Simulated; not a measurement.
Lattice thermal conductivity (direction average) of rock salt RbCl from the phonon Boltzmann equation with three-phonon and isotope scattering, LDA functional, plane-wave PAW; third-order constants from a 54-atom supercell out to 6.7 Å, harmonic mesh 6×6×6, k mesh 6×6×6, scattering mesh 13×13×13.

```tsv
T (K)	κ (W/m/K)
200	6.38
250	5.10
300	4.26
400	3.21
500	2.59
600	?
```

Fit a power law y = A x^b to κ (y) against T (x) over the rows shown, predict the withheld row, and say how far to trust it.

With u = ln x and v = ln y, the means are 5.746 and 1.410, Σ(u−ū)(v−v̄) = -0.5239 and Σ(u−ū)² = 0.5325, so the slope is -0.984 and the intercept 7.063. The largest residual of the fit is 0.018. At x = 600 it predicts 2.16; the computed value is 2.18, so the extrapolation misses by -0.02 (-1.0 %). The form of the fit is imposed, not derived, and one withheld row is a single test of it.

Computed at 300 K against measurement: lattice thermal conductivity 4.3 computed, 2.8 measured W/(m K) (+52 %; Cormac Toher, Corey Oses, Jose J. Plata et al., Physical Review Materials (2017), arXiv:1611.05714).  

The result is for a perfect infinite crystal and omits four-phonon processes.

The crystal is held in this phase throughout; melting and phase transitions are not modelled.
